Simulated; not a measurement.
**H₂O₂: geometry and frequencies at several levels**

Wanted for H₂O₂: geometry and frequencies at several levels.

Program: an electronic-structure code. Level of theory: the levels named in each step. These are calculated values, not measurements.

**The experiment to reproduce.**

Hydrogen peroxide is a twisted chain in which a single O–O bond joins two hydroxyl groups turned out of a common plane. In the gas the O–O bond is 1.4518 ± 0.0006 Å long and the O–H bond 0.962 ± 0.001 Å, with an H–O–O angle of 100.0 ± 0.1° and a dihedral angle of 113.7 ± 0.2° [2]. These are equilibrium parameters, fitted to the rotational constants of HOOH, HOOD and DOOD after coupled-cluster corrections for vibration [2]. They can be compared directly with a computed minimum, though they are not wholly independent of theory.

The measured rotational constants describe the vibrating molecule. For the ground state of HOOH, A, B and C are 301730.35, 26168.41 and 25158.11 MHz, and for DOOD 165084.51, 23328.73 and 22018.50 MHz, all quoted from earlier work [2]. Vibrational averaging places them below the constants of the static equilibrium structure, so a calculation at the minimum should give larger ones.

The two hydroxyl groups can also tunnel through the trans barrier between mirror-image forms, which splits the ground state. In HOOD, studied by submillimetre and far-infrared spectroscopy in a flowing gas of mixed isotopologues at room temperature, the splitting is 173461.54 ± 0.02 MHz [2], or roughly 6 cm⁻¹. The fit includes interaction between the two sublevels and gives each its own constants: A, B and C are 212836.71, 24848.38 and 23397.99 MHz in the lower, and 212665.34, 24812.97 and 23447.92 MHz in the upper, with fit uncertainties below 0.1 MHz [2]. A static calculation has no such splitting; it appears only when the torsional motion is solved on the potential. It also depends strongly on isotope, and in HOOH is roughly twice as large.

The infrared bands belong to H₂O₂ in ices and are doubtful as frequencies of the free molecule. After electron-irradiated water ice had been warmed to 170 K and most of the water had sublimed, the residue showed the asymmetric bend at 1389 cm⁻¹, the symmetric bend at 1454 cm⁻¹ and their combination at 2848 cm⁻¹ [3]. In the crystalline water ice at 12 K the combination band lay at 2851 ± 2 cm⁻¹ and was about 45 cm⁻¹ wide [3]. Hydrogen bonding stiffens the bends, the asymmetric one most, and so puts them well above their gas-phase positions. H₂¹⁸O₂, formed at 10 K in an ice grown from acetylene, ¹⁸O₂ and hydrogen atoms, absorbed at 832 and 1384 cm⁻¹ in reflection–absorption spectra [1]; the lower band is probably the O–O stretch.

Sources

[1] "Formation of complex molecules in translucent clouds: Acetaldehyde, vinyl alcohol, ketene, and ethanol via nonenergetic processing of C2H2 ice" (2020, arXiv:2002.06971)
[2] "Accidental Interaction in the Torsional Spectrum of Singly Deuterated Hydrogen Peroxide HOOD" (2021, arXiv:2105.09186)
[3] "Formation of Hydrogen, Oxygen, and Hydrogen Peroxide in Electron Irradiated Crystalline Water Ice" (2005, arXiv:astro-ph/0511548)

Compared below:

NIST CCCBDB Release 22 (SRD 101), experimental dipoles reports, for the gas of H2O2: dipole moment 1.77 D.

The results are compared with them further down.

### Step 1. The structure to begin with

Bond lengths: O1–O2 1.421 Å, O1–H3 0.966 Å, O2–H4 0.966 Å. Angles: O1–O2–H4 102.1°, O2–O1–H3 102.1°.

As a file:

```xyz
4

O    -0.6336   -0.0012    0.3214
O     0.6336    0.0016   -0.3214
H    -1.2410   -0.0252   -0.4292
H     1.2410    0.0198    0.4293
```

### Step 2. A rough first relaxation, PBE-D4/def2-SVP

This run stands in another session on the same molecule. It ended at:

```xyz
4

O    -0.6647    0.2437    0.2989
O     0.6589    0.2478   -0.3081
H    -1.1542   -0.2690   -0.3773
H     1.1600   -0.2276    0.3866
```

### Step 3. Relaxation, HF/STO-3G

The input, input.yaml:

```yaml
crystal:
  periodic: [false, false, false]
  atoms:
    - { symbol: O, position_ang: [-0.66465635, 0.2436947, 0.29887791] }
    - { symbol: O, position_ang: [0.65890559, 0.24784213, -0.30806301] }
    - { symbol: H, position_ang: [-1.15420084, -0.26896332, -0.37733252] }
    - { symbol: H, position_ang: [1.1600116, -0.22761351, 0.38660761] }
basis:
  gaussian: { orbitals: STO-3G }
hamiltonian:
  xc: hf
relax:
  f_tol: 0.002
  max_steps: 150
```

On the command line:

```bash
$ dft run input.yaml --threads 1 --pin off --max-ram 2560MiB --backend cpu --events-out ev --progress --plain --runs-dir out
```

Standard output:

```text
Warning: RAYON_NUM_THREADS=1 ignored (pool sized by the plan → 1); use --threads N
The last accepted step is kept in <dir> (removed where the run ends without a failure and the disk answers)
Engine: dft, aarch64-unknown-linux-gnu
Functional definition: HF
  exchange = exact_x
  correlation = 0
177 factors; integrals over basis functions are off by at most 2.2e-6 eV
mean field evaluation 1: about -4047.2384 eV, gradient 1.2e1 eV
mean field evaluation 2: about -4047.3472 eV, gradient 1.2e1 eV
mean field evaluation 4: about -4047.9578 eV, gradient 3.7e-1 eV
mean field evaluation 8: about -4047.9578 eV, gradient 1.9e-5 eV
mean field -4047.95783719 eV, -148.7597067122 hartree, gradient 4.7e-5 eV, S^2 0.000000; 0 other end points of the search recorded, 0 dependent functions left out
the calculation of the forces begins
reference -4047.95783719 eV, -148.7597067122 hartree; 9, 9 occupied and 3, 3 virtual orbitals, 177 factors
relax step   1: F+E_penalty+E_count = -4047.95783719 eV  Δ(F+E_penalty+E_count) = +0.000e0 eV  max|allowed force component| = 3.926e0 eV/Å  Δτ_max = 0.0000 Å  (26 SCF iters, accepted)
these checks for a lower state are left out or cut short: starts, cluster_reference, orbital_swaps, neighbouring_geometries, increment
177 factors; integrals over basis functions are off by at most 2.9e-6 eV
mean field evaluation 16: about -4048.0975 eV, gradient 1.8e-5 eV
mean field -4048.09748214 eV, -148.7648385697 hartree, gradient 1.8e-5 eV, S^2 0.000000; 0 other end points of the search recorded, 0 dependent functions left out
the calculation of the forces begins
reference -4048.09748214 eV, -148.7648385697 hartree; 9, 9 occupied and 3, 3 virtual orbitals, 177 factors
relax step   2: F+E_penalty+E_count = -4048.09748214 eV  Δ(F+E_penalty+E_count) = -1.396e-1 eV  max|allowed force component| = 3.750e-1 eV/Å  Δτ_max = 0.0390 Å  (22 SCF iters, accepted)
these checks for a lower state are left out or cut short: starts, cluster_reference, orbital_swaps, neighbouring_geometries, increment
177 factors; integrals over basis functions are off by at most 2.8e-6 eV
mean field -4048.10172787 eV, -148.7649945972 hartree, gradient 7.2e-6 eV, S^2 0.000000; 0 other end points of the search recorded, 0 dependent functions left out
the calculation of the forces begins
reference -4048.10172787 eV, -148.7649945972 hartree; 9, 9 occupied and 3, 3 virtual orbitals, 177 factors
relax step   3: F+E_penalty+E_count = -4048.10172787 eV  Δ(F+E_penalty+E_count) = -4.246e-3 eV  max|allowed force component| = 3.037e-2 eV/Å  Δτ_max = 0.0124 Å  (25 SCF iters, accepted)
these checks for a lower state are left out or cut short: starts, cluster_reference, orbital_swaps, neighbouring_geometries, increment
177 factors; integrals over basis functions are off by at most 2.8e-6 eV
mean field evaluation 32: about -4048.1018 eV, gradient 7.1e-6 eV
mean field -4048.10176729 eV, -148.7649960458 hartree, gradient 7.2e-6 eV, S^2 0.000000; 0 other end points of the search recorded, 0 dependent functions left out
the calculation of the forces begins
reference -4048.10176729 eV, -148.7649960458 hartree; 9, 9 occupied and 3, 3 virtual orbitals, 177 factors
relax step   4: F+E_penalty+E_count = -4048.10176729 eV  Δ(F+E_penalty+E_count) = -3.942e-5 eV  max|allowed force component| = 6.370e-3 eV/Å  Δτ_max = 0.0010 Å  (25 SCF iters, accepted)
these checks for a lower state are left out or cut short: starts, cluster_reference, orbital_swaps, neighbouring_geometries, increment
177 factors; integrals over basis functions are off by at most 2.8e-6 eV
mean field -4048.10177166 eV, -148.7649962067 hartree, gradient 7.2e-6 eV, S^2 0.000000; 0 other end points of the search recorded, 0 dependent functions left out
the calculation of the forces begins
reference -4048.10177166 eV, -148.7649962067 hartree; 9, 9 occupied and 3, 3 virtual orbitals, 177 factors
relax step   5: F+E_penalty+E_count = -4048.10177166 eV  Δ(F+E_penalty+E_count) = -4.378e-6 eV  max|allowed force component| = 1.604e-3 eV/Å  Δτ_max = 0.0008 Å  (25 SCF iters, accepted)
177 factors; integrals over basis functions are off by at most 2.8e-6 eV
mean field -4048.10177166 eV, -148.7649962067 hartree, gradient 7.2e-6 eV, S^2 0.000000; 1 other end points of the search recorded, 0 dependent functions left out
the calculation of the forces begins
reference -4048.10177166 eV, -148.7649962067 hartree; 9, 9 occupied and 3, 3 virtual orbitals, 177 factors
Total energy: -4048.10177166 eV, -148.7649962067 hartree
Atom 0 at    -0.632094     0.226833     0.297544 Å, force    -0.000706    -0.000465     0.001604 eV/Å
Atom 1 at     0.626746     0.230285    -0.306086 Å, force     0.000717    -0.000508    -0.001586 eV/Å
Atom 2 at    -1.176472    -0.252293    -0.392672 Å, force    -0.000352     0.000468    -0.000796 eV/Å
Atom 3 at     1.181880    -0.209865     0.401304 Å, force     0.000341     0.000505     0.000778 eV/Å
Dipole moment:     0.003220    -0.275184     0.005141 e Å
```

Wall time 0.52 s (1 thread of Arm Neoverse V1, shared host); peak memory 0.071 GiB.

Relaxation path:

```csv
step,E - E(step 1) (eV),largest force component (eV/Å)
1,0.0000,3.9261
2,-0.1396,0.3750
3,-0.1439,0.0304
4,-0.1439,0.0064
5,-0.1439,0.0016
```

Step 1 is the start.

Before: Bond lengths: O1–O2 1.456 Å, O1–H3 0.980 Å, O2–H4 0.980 Å. Angles: O1–O2–H4 99.7°, O2–O1–H3 99.7°.

After: Bond lengths: O1–O2 1.396 Å, O1–H3 1.001 Å, O2–H4 1.001 Å. Angles: O1–O2–H4 101.2°, O2–O1–H3 101.2°.

### Step 4. Frequencies, HF/STO-3G

The input, input.yaml:

```yaml
crystal:
  periodic: [false, false, false]
  atoms:
    - { symbol: O, position_ang: [-0.6320942, 0.2268329, 0.29754378] }
    - { symbol: O, position_ang: [0.62674616, 0.23028491, -0.30608585] }
    - { symbol: H, position_ang: [-1.17647236, -0.25229262, -0.39267227] }
    - { symbol: H, position_ang: [1.1818804, -0.20986519, 0.40130433] }
basis:
  gaussian: { orbitals: STO-3G }
hamiltonian:
  xc: hf
phonons: {}
```

On the command line:

```bash
$ dft run input.yaml --threads 1 --pin off --max-ram 2560MiB --backend cpu --events-out ev --progress --plain --runs-dir out
```

Standard output, cut to the lines that bear on the results:

```text
Warning: RAYON_NUM_THREADS=1 ignored (pool sized by the plan → 1); use --threads N
[...]
[... 1 set-up line as earlier in the session ...]
[...]
175 factors; integrals over basis functions are off by at most 5.4e-6 eV
[...]
mean field -4048.10176650 eV, -148.7649960168 hartree, gradient 4.9e-5 eV, S^2 0.000000; 0 other end points of the search recorded, 0 dependent functions left out
[...]
reference -4048.10176650 eV, -148.7649960168 hartree; 9, 9 occupied and 3, 3 virtual orbitals, 175 factors
[...]
175 factors; integrals over basis functions are off by at most 5.4e-6 eV
[...]
mean field -4048.10152610 eV, -148.7649871823 hartree, gradient 1.6e-6 eV, S^2 0.000000; 0 other end points of the search recorded, 0 dependent functions left out
[...]
reference -4048.10152610 eV, -148.7649871823 hartree; 9, 9 occupied and 3, 3 virtual orbitals, 175 factors
[...]
175 factors; integrals over basis functions are off by at most 5.4e-6 eV
[...]
reference -4048.10166618 eV, -148.7649923303 hartree; 9, 9 occupied and 3, 3 virtual orbitals, 175 factors
[...]
175 factors; integrals over basis functions are off by at most 5.4e-6 eV
mean field -4048.10167047 eV, -148.7649924879 hartree, gradient 1.6e-6 eV, S^2 0.000000; 0 other end points of the search recorded, 0 dependent functions left out
[...]
reference -4048.10167047 eV, -148.7649924879 hartree; 9, 9 occupied and 3, 3 virtual orbitals, 175 factors
Total energy: -4048.10176650 eV, -148.7649960168 hartree
Atom 0 at    -0.632094     0.226833     0.297544 Å, force    -0.000690    -0.000457     0.001595 eV/Å
Atom 1 at     0.626746     0.230285    -0.306086 Å, force     0.000701    -0.000500    -0.001577 eV/Å
Atom 2 at    -1.176472    -0.252293    -0.392672 Å, force    -0.000358     0.000460    -0.000801 eV/Å
Atom 3 at     1.181880    -0.209865     0.401304 Å, force     0.000346     0.000498     0.000783 eV/Å
Dipole moment:     0.003220    -0.275185     0.005141 e Å
Vibrations: 191.37 1486.62 1592.04 1778.33 4139.87 4147.01 cm⁻¹, zero-point energy 0.826680 eV
```

Wall time 0.72 s (1 thread of Arm Neoverse V1, shared host); peak memory 0.063 GiB.

Harmonic frequencies (cm⁻¹; negative: imaginary): 191, 1487, 1592, 1778, 4140, 4147.

### Step 5. Relaxation, HF/6-31G*

The input, input.yaml:

```yaml
crystal:
  periodic: [false, false, false]
  atoms:
    - { symbol: O, position_ang: [-0.66465635, 0.2436947, 0.29887791] }
    - { symbol: O, position_ang: [0.65890559, 0.24784213, -0.30806301] }
    - { symbol: H, position_ang: [-1.15420084, -0.26896332, -0.37733252] }
    - { symbol: H, position_ang: [1.1600116, -0.22761351, 0.38660761] }
basis:
  gaussian: { orbitals: "6-31G*" }
hamiltonian:
  xc: hf
relax:
  f_tol: 0.002
  max_steps: 150
```

On the command line:

```bash
$ dft run input.yaml --threads 1 --pin off --max-ram 2560MiB --backend cpu --events-out ev --progress --plain --runs-dir out
```

Standard output, cut to the lines that bear on the results:

```text
Warning: RAYON_NUM_THREADS=1 ignored (pool sized by the plan → 1); use --threads N
[...]
[... 1 set-up line as earlier in the session ...]
[...]
344 factors; integrals over basis functions are off by at most 3.6e-4 eV
[...]
mean field -4102.40704361 eV, -150.7606781415 hartree, gradient 1.9e-5 eV, S^2 0.000000; 0 other end points of the search recorded, 0 dependent functions left out
[...]
reference -4102.40704361 eV, -150.7606781415 hartree; 9, 9 occupied and 25, 25 virtual orbitals, 344 factors
relax step   1: F+E_penalty+E_count = -4102.40704361 eV  Δ(F+E_penalty+E_count) = +0.000e0 eV  max|allowed force component| = 2.031e0 eV/Å  Δτ_max = 0.0000 Å  (31 SCF iters, accepted)
[...]
relax step   3: F+E_penalty+E_count = -4102.51802111 eV  Δ(F+E_penalty+E_count) = -1.491e-2 eV  max|allowed force component| = 9.189e-2 eV/Å  Δτ_max = 0.0144 Å  (24 SCF iters, accepted)
[...]
relax step   9: F+E_penalty+E_count = -4102.51885033 eV  Δ(F+E_penalty+E_count) = -1.301e-6 eV  max|allowed force component| = 7.194e-4 eV/Å  Δτ_max = 0.0002 Å  (18 SCF iters, accepted)
344 factors; integrals over basis functions are off by at most 3.2e-4 eV
[...]
mean field -4102.51885033 eV, -150.7647869625 hartree, gradient 1.6e-5 eV, S^2 0.000000; 1 other end points of the search recorded, 0 dependent functions left out
[...]
reference -4102.51885033 eV, -150.7647869625 hartree; 9, 9 occupied and 25, 25 virtual orbitals, 344 factors
Total energy: -4102.51885033 eV, -150.7647869625 hartree
Atom 0 at    -0.643595     0.242521     0.272861 Å, force     0.000024    -0.000106     0.000037 eV/Å
Atom 1 at     0.637866     0.247148    -0.282011 Å, force    -0.000022    -0.000108    -0.000033 eV/Å
Atom 2 at    -1.132635    -0.267471    -0.360956 Å, force    -0.000719     0.000094    -0.000259 eV/Å
Atom 3 at     1.138424    -0.227238     0.370196 Å, force     0.000717     0.000120     0.000255 eV/Å
Dipole moment:     0.004757    -0.406542     0.007595 e Å
```

Wall time 1.5 s (1 thread of Arm Neoverse V1, shared host); peak memory 0.076 GiB.

Step by step:

```
step  E - E(step 1) (eV)  largest force component (eV/Å)
   1              0.0000                          2.0311
   2             -0.0961                          0.7358
   3             -0.1110                          0.0919
   4             -0.1107                          0.1539
   5             -0.1116                          0.0090
   6             -0.1118                          0.0056
   7             -0.1118                          0.0042
   8             -0.1118                          0.0204
   9             -0.1118                          0.0007
```

Step 1 is the start. Steps 4, 8 were tried and not accepted.

Before: Bond lengths: O1–O2 1.456 Å, O1–H3 0.980 Å, O2–H4 0.980 Å. Angles: O1–O2–H4 99.7°, O2–O1–H3 99.7°.

After: Bond lengths: O1–O2 1.396 Å, O1–H3 0.949 Å, O2–H4 0.949 Å. Angles: O1–O2–H4 102.1°, O2–O1–H3 102.1°.

### Step 6. Frequencies, HF/6-31G*

The input, input.yaml:

```yaml
crystal:
  periodic: [false, false, false]
  atoms:
    - { symbol: O, position_ang: [-0.64359519, 0.24252076, 0.27286099] }
    - { symbol: O, position_ang: [0.63786628, 0.24714835, -0.2820112] }
    - { symbol: H, position_ang: [-1.13263542, -0.26747072, -0.36095566] }
    - { symbol: H, position_ang: [1.13842433, -0.22723839, 0.37019586] }
basis:
  gaussian: { orbitals: "6-31G*" }
hamiltonian:
  xc: hf
phonons: {}
```

On the command line:

```bash
$ dft run input.yaml --threads 1 --pin off --max-ram 2560MiB --backend cpu --events-out ev --progress --plain --runs-dir out
```

Standard output, cut to the lines that bear on the results:

```text
Warning: RAYON_NUM_THREADS=1 ignored (pool sized by the plan → 1); use --threads N
[...]
[... 1 set-up line as earlier in the session ...]
[...]
342 factors; integrals over basis functions are off by at most 3.2e-4 eV
[...]
mean field -4102.51884892 eV, -150.7647869108 hartree, gradient 1.7e-5 eV, S^2 0.000000; 0 other end points of the search recorded, 0 dependent functions left out
[...]
reference -4102.51884892 eV, -150.7647869108 hartree; 9, 9 occupied and 25, 25 virtual orbitals, 342 factors
[...]
342 factors; integrals over basis functions are off by at most 3.2e-4 eV
[...]
mean field -4102.51868428 eV, -150.7647808603 hartree, gradient 1.4e-6 eV, S^2 0.000000; 0 other end points of the search recorded, 0 dependent functions left out
[...]
reference -4102.51868428 eV, -150.7647808603 hartree; 9, 9 occupied and 25, 25 virtual orbitals, 342 factors
[...]
342 factors; integrals over basis functions are off by at most 3.2e-4 eV
[...]
reference -4102.51875890 eV, -150.7647836026 hartree; 9, 9 occupied and 25, 25 virtual orbitals, 342 factors
[...]
342 factors; integrals over basis functions are off by at most 3.2e-4 eV
mean field -4102.51876049 eV, -150.7647836608 hartree, gradient 1.3e-6 eV, S^2 0.000000; 0 other end points of the search recorded, 0 dependent functions left out
[...]
reference -4102.51876049 eV, -150.7647836608 hartree; 9, 9 occupied and 25, 25 virtual orbitals, 342 factors
Total energy: -4102.51884892 eV, -150.7647869108 hartree
Atom 0 at    -0.643595     0.242521     0.272861 Å, force     0.000017    -0.000106     0.000032 eV/Å
Atom 1 at     0.637866     0.247148    -0.282011 Å, force    -0.000015    -0.000107    -0.000028 eV/Å
Atom 2 at    -1.132635    -0.267471    -0.360956 Å, force    -0.000717     0.000094    -0.000253 eV/Å
Atom 3 at     1.138424    -0.227238     0.370196 Å, force     0.000714     0.000120     0.000249 eV/Å
Dipole moment:     0.004757    -0.406542     0.007595 e Å
Vibrations: 398.78 1150.58 1493.04 1634.16 4090.33 4092.23 cm⁻¹, zero-point energy 0.797164 eV
```

Wall time 1.5 s (1 thread of Arm Neoverse V1, shared host); peak memory 0.069 GiB.

Harmonic frequencies (cm⁻¹; negative: imaginary): 399, 1151, 1493, 1634, 4090, 4092.

### Step 7. Relaxation, LDA/def2-SVP

The input, input.yaml:

```yaml
crystal:
  periodic: [false, false, false]
  atoms:
    - { symbol: O, position_ang: [-0.66465635, 0.2436947, 0.29887791] }
    - { symbol: O, position_ang: [0.65890559, 0.24784213, -0.30806301] }
    - { symbol: H, position_ang: [-1.15420084, -0.26896332, -0.37733252] }
    - { symbol: H, position_ang: [1.1600116, -0.22761351, 0.38660761] }
basis:
  gaussian: { orbitals: def2-SVP }
hamiltonian:
  xc: lda
relax:
  f_tol: 0.002
  max_steps: 150
```

On the command line:

```bash
$ dft run input.yaml --threads 1 --pin off --max-ram 2560MiB --backend cpu --events-out ev --progress --plain --runs-dir out
```

Standard output, cut to the lines that bear on the results:

```text
Warning: RAYON_NUM_THREADS=1 ignored (pool sized by the plan → 1); use --threads N
[...]
Functional definition: SPW92
[...]
402 factors; their error is unknown
[...]
mean field -4090.82718332 eV, -150.3351261247 hartree, gradient 1.5e-5 eV, S^2 0.000000; 0 other end points of the search recorded, 0 dependent functions left out
[...]
reference -4090.82719806 eV, -150.3351266664 hartree; 9, 9 occupied and 29, 29 virtual orbitals, 402 factors
relax step   1: F+E_penalty+E_count = -4090.82718332 eV  Δ(F+E_penalty+E_count) = +0.000e0 eV  max|allowed force component| = 8.516e-1 eV/Å  Δτ_max = 0.0000 Å  (23 SCF iters, accepted)
[...]
relax step   6: F+E_penalty+E_count = -4090.84328992 eV  Δ(F+E_penalty+E_count) = -2.579e-5 eV  max|allowed force component| = 4.212e-3 eV/Å  Δτ_max = 0.0026 Å  (23 SCF iters, accepted)
[...]
relax step   7: F+E_penalty+E_count = -4090.84329751 eV  Δ(F+E_penalty+E_count) = -7.583e-6 eV  max|allowed force component| = 1.040e-3 eV/Å  Δτ_max = 0.0022 Å  (23 SCF iters, accepted)
402 factors; their error is unknown
[...]
mean field -4090.84329751 eV, -150.3357183102 hartree, gradient 8.5e-5 eV, S^2 0.000000; 1 other end points of the search recorded, 0 dependent functions left out
[...]
reference -4090.84331225 eV, -150.3357188522 hartree; 9, 9 occupied and 29, 29 virtual orbitals, 402 factors
Total energy: -4090.84331225 eV, -150.3357188522 hartree
Atom 0 at    -0.649001     0.242977     0.291349 Å, force     0.000606     0.000547     0.001021 eV/Å
Atom 1 at     0.643268     0.247040    -0.300505 Å, force    -0.000618     0.000494    -0.001040 eV/Å
Atom 2 at    -1.152304    -0.268168    -0.376641 Å, force    -0.000309    -0.000540    -0.000827 eV/Å
Atom 3 at     1.158097    -0.226889     0.385888 Å, force     0.000321    -0.000501     0.000847 eV/Å
Dipole moment:     0.004365    -0.373029     0.006969 e Å
```

Run time: 2.4 s. Hardware: 1 thread of Arm Neoverse V1, shared host; peak memory 0.08 GiB.

Relaxation path:

```
step  energy from step 1 (eV)  largest force component (eV/Å)
   1                   0.0000                          0.8516
   2                  -0.0115                          0.3926
   3                  -0.0157                          0.0800
   4                  -0.0149                          0.1203
   5                  -0.0161                          0.0044
   6                  -0.0161                          0.0042
   7                  -0.0161                          0.0010
```

Step 1 is the start. Step 4 was tried and not accepted.

Before: Bond lengths: O1–O2 1.456 Å, O1–H3 0.980 Å, O2–H4 0.980 Å. Angles: O1–O2–H4 99.7°, O2–O1–H3 99.7°.

After: Bond lengths: O1–O2 1.421 Å, O1–H3 0.980 Å, O2–H4 0.980 Å. Angles: O1–O2–H4 100.6°, O2–O1–H3 100.6°.

[end of part 1 of 2]
